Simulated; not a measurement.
# BO (quartet): correlated methods under varied settings at distance B1–O2 = 1.674 Å, part 2 of 2

Gaussian basis; the settings change from run to run. Earlier steps stand in the parts before.

### 7 CCSD(T)/6-31++G**

Contents of in.yaml:

```yaml
crystal:
  periodic: [false, false, false]
  atoms:
    - {symbol: B, position_ang: [0.000000, 0.000000, 0.000000]}
    - {symbol: O, position_ang: [0.000000, 0.000000, 1.674000]}
basis:
  gaussian: {orbitals: "6-31++G**", point_charges: [{charge: 1.00, position_ang: [3.855, -0.281, 0.907]}]}
magnetization: {spin_polarized: false, initial_magnetization: 3}
hamiltonian: {xc: {name: r2SCAN}}
correlation: {method: ccsd_t, electrons: outside_noble_gas, diis_vectors: 12}
accuracy: high
output: {forces: true}
```

The run is started by

```
$ dft run in.yaml --threads 1 --pin off --events-out ev --progress --plain --max-ram 2393MiB
```

The program printed:

```text
Functional definition: r2SCAN
  name "r2SCAN"
  cite "Furness, Kaplan, Ning, Perdew & Sun, J. Phys. Chem. Lett. 11, 8208 (2020) doi:10.1021/acs.jpclett.0c02405"
  cite "Furness, Kaplan, Ning, Perdew & Sun, J. Phys. Chem. Lett. 11, 9248 (2020) doi:10.1021/acs.jpclett.0c03077"
  parent r2scan
  parameter k0 = 0.174
  parameter k1 = 0.065
  parameter a1 = 4.9479
  exchange = r2scan_x(k0 = k0, k1 = k1, a1 = a1)
  correlation = r2scan_c
620 factors; integrals over basis functions are off by at most 2.9e-9 eV
mean field evaluation 1: about -2713.1191 eV, gradient 2.0e1 eV
mean field evaluation 2: about -2713.1174 eV, gradient 2.0e1 eV
mean field evaluation 4: about -2713.6803 eV, gradient 1.3e1 eV
mean field evaluation 8: about -2714.3322 eV, gradient 1.3e0 eV
mean field evaluation 16: about -2714.3488 eV, gradient 1.7e-2 eV
mean field evaluation 32: about -2714.3478 eV, gradient 2.9e-2 eV
mean field evaluation 64: about -2714.3480 eV, gradient 2.9e-1 eV
mean field evaluation 96: about -2709.9481 eV, gradient 1.5e1 eV
mean field evaluation 128: about -2714.3488 eV, gradient 1.7e-2 eV
mean field -2714.34886126 eV, -99.7504807995 hartree, gradient 1.1e-8 eV, S^2 3.750000; 7 other end points of the search recorded, 0 dependent functions left out
mean field evaluation 160: about -2703.3438 eV, gradient 1.9e-2 eV
mean field evaluation 192: about -2703.3440 eV, gradient 1.7e-3 eV
mean field evaluation 224: about -2700.0913 eV, gradient 8.3e0 eV
mean field evaluation 256: about -2703.2617 eV, gradient 3.0e-2 eV
mean field evaluation 288: about -2703.3440 eV, gradient 1.4e-2 eV
mean field evaluation 320: about -2703.3392 eV, gradient 2.5e-1 eV
2 core orbitals not correlated: weight in the atoms' cores, before any rotation towards them, 1.000 or more for the frozen orbitals, at most 0.000 for the correlated occupied ones
reference -2702.80545176 eV, -99.3262683249 hartree; 6, 3 occupied and 30, 33 virtual orbitals, 620 factors
second order -5.27384090 eV of doubles, -0.35356031 eV of singles
cycle   1  -5.44556972 eV  change    1.7e-1 eV  update   1.0e-1
cycle   2  -5.67854387 eV  change   -2.3e-1 eV  update   4.5e-2
cycle   3  -5.75671249 eV  change   -7.8e-2 eV  update   1.6e-2
cycle   4  -5.76663926 eV  change   -9.9e-3 eV  update   8.0e-3
cycle   5  -5.76904010 eV  change   -2.4e-3 eV  update   5.2e-3
cycle   6  -5.77263894 eV  change   -3.6e-3 eV  update   3.5e-3
cycle   7  -5.77431210 eV  change   -1.7e-3 eV  update   2.5e-3
cycle   8  -5.77566756 eV  change   -1.4e-3 eV  update   1.7e-3
cycle   9  -5.77652110 eV  change   -8.5e-4 eV  update   7.2e-4
cycle  10  -5.77645408 eV  change    6.7e-5 eV  update   2.7e-4
cycle  11  -5.77652655 eV  change   -7.2e-5 eV  update   1.2e-4
cycle  12  -5.77652641 eV  change    1.4e-7 eV  update   5.2e-5
cycle  13  -5.77650417 eV  change    2.2e-5 eV  update   2.7e-5
cycle  14  -5.77651104 eV  change   -6.9e-6 eV  update   1.4e-5
cycle  15  -5.77651458 eV  change   -3.5e-6 eV  update   8.0e-6
cycle  16  -5.77651115 eV  change    3.4e-6 eV  update   4.3e-6
cycle  17  -5.77651281 eV  change   -1.7e-6 eV  update   2.4e-6
cycle  18  -5.77651083 eV  change    2.0e-6 eV  update   1.6e-6
cycle  19  -5.77651151 eV  change   -6.8e-7 eV  update   8.5e-7
cycle  20  -5.77651188 eV  change   -3.7e-7 eV  update   3.9e-7
cycle  21  -5.77651170 eV  change    1.8e-7 eV  update   2.0e-7
cycle  22  -5.77651167 eV  change    2.9e-8 eV  update   1.1e-7
cycle  23  -5.77651164 eV  change    3.4e-8 eV  update   8.1e-8
cycle  24  -5.77651164 eV  change  -7.5e-10 eV  update   7.5e-8
cycle  25  -5.77651145 eV  change    1.8e-7 eV  update   1.1e-7
cycle  26  -5.77651145 eV  change   5.2e-10 eV  update   8.9e-8
cycle  27  -5.77651141 eV  change    4.5e-8 eV  update   7.8e-8
cycle  28  -5.77651137 eV  change    3.9e-8 eV  update   6.8e-8
cycle  29  -5.77651135 eV  change    2.3e-8 eV  update   5.6e-8
cycle  30  -5.77651134 eV  change    1.1e-8 eV  update   5.2e-8
cycle  31  -5.77651133 eV  change    6.5e-9 eV  update   4.9e-8
cycle  32  -5.77651133 eV  change   -4.1e-9 eV  update   4.7e-8
cycle  33  -5.77651133 eV  change  -8.9e-10 eV  update   4.3e-8
cycle  34  -5.77651134 eV  change   -7.0e-9 eV  update   3.4e-8
cycle  35  -5.77651135 eV  change   -5.6e-9 eV  update   2.7e-8
cycle  36  -5.77651135 eV  change   -7.0e-9 eV  update   2.3e-8
cycle  37  -5.77651136 eV  change   -6.6e-9 eV  update   2.0e-8
cycle  38  -5.77651136 eV  change    1.6e-9 eV  update   1.7e-8
cycle  39  -5.77651135 eV  change    6.1e-9 eV  update   1.1e-8
cycle  40  -5.77651135 eV  change    1.6e-9 eV  update   6.2e-9
cycle  41  -5.77651135 eV  change    3.7e-9 eV  update   3.6e-9
cycle  42  -5.77651135 eV  change   -1.3e-9 eV  update   1.9e-9
cycle  43  -5.77651135 eV  change   6.7e-10 eV  update  9.7e-10
perturbative correction -0.22860996 eV, -0.0084012611 hartree
the calculation of the forces begins
Total energy: -2708.81057307 eV, -99.5469524626 hartree
Atom 0 at     0.000000     0.000000     0.000000 Å, force     0.033691    -0.002456     3.889640 eV/Å
Atom 1 at     0.000000     0.000000     1.674000 Å, force     0.047756    -0.003481    -3.891215 eV/Å
Dipole moment:    -0.138003     0.010059    -0.265877 e Å
```

Run time: 38 s. Hardware: 1 thread of Arm Neoverse V2, shared host.

From the report: correlation -6.0051 eV; T1 0.018; largest double amplitude 0.05. The orbitals are Kohn-Sham ones, so correlation energy and T1 don't compare with those on Hartree-Fock orbitals.

### 8 All runs side by side

```
                                                         level         correlated  functions  energy (eV)    time
                    CASSCF(5,5)/6-31G (mean of several states)                            18   -2702.4330  0.45 s
MRCISD+Q(relaxed)(5,7)/def2-SVP (excited root 3 of an average)  outside noble gas         28   -2705.9286   5.5 s
               MRCISD+Q(7,8)/6-31G (lowest root of an average)            valence         18   -2706.3626     3 s
                                          CASSCF(3,4)/def2-SVP                            28   -2700.7223   0.6 s
                             CCSD(T)/pcseg-2 (on PBE orbitals)  outside noble gas         60   -2710.8288   1.9 s
 CCSD(T)/6-31++G** (beside a point charge, on r2SCAN orbitals)  outside noble gas         38   -2708.8106    38 s
```

### 9 Summary of results

What follows sums up all 2 parts.

| quantity | value |
| --- | --- |
| runs | 6 |
| quickest | CASSCF(5,5)/6-31G (mean of several states), 0.45 s |
| slowest | CCSD(T)/6-31++G** (beside a point charge, on r2SCAN orbitals), 38 s |

In words: Total energies in different bases, with other cores or another treatment of relativity can't be set against each other. CCSD(T)/6-31++G** (beside a point charge, on r2SCAN orbitals) took 84 times as long as CASSCF(5,5)/6-31G (mean of several states); the jobs differ in more than the method.
